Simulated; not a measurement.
Rock-salt CaTe was calculated with PBE0 (PAW).

Numerical settings: plane-wave cutoff 460 eV, 8×8×8 k mesh, Fermi–Dirac smearing 0.01 eV, scalar-relativistic PAW data made under PBE.

The volume scan:

```csv
V (Å³/atom),E − E_lowest (meV/atom),P (GPa)
30.777,11.48,2.311
31.298,5.26,1.521
32.397,0.00,0.052
33.206,2.14,-0.880
34.016,8.70,-1.702
```

Task: Estimate the bulk modulus from the pressures at 31.298 and 33.206 Å³/atom, and compare it with a fit to all energies.

Result: B = −V dP/dV. Between V = 31.298 and 33.206 Å³/atom, dP/dV = (-0.880 − (1.521))/(33.206 − 31.298) = -1.26 GPa per Å³/atom; at the midpoint 32.252 Å³/atom this gives B ≈ 40.6 GPa. The third-order Birch–Murnaghan fit gives V0 = 32.441 Å³/atom, B0 = 39.5 GPa, B′ = 4.1, which lies 3 % below that estimate.

Measured, for comparison: bulk modulus 41.8 GPa (temperature not stated, no zero-point or thermal correction; as tabulated in Roshan et al. (2021), arXiv:2110.13857); equilibrium volume per atom 31.98 Å³/atom (room temperature, no zero-point or thermal correction; as tabulated in Lucero et al. (2012), arXiv:1111.4515). Computed less measured: bulk modulus -6 % (against room or unstated temperature, where such soft solids are markedly softer), equilibrium volume per atom +1.4 %.

Spin–orbit coupling is not included.

Computed values are for the static lattice.

The program is a quantum-chemistry and plane-wave code.
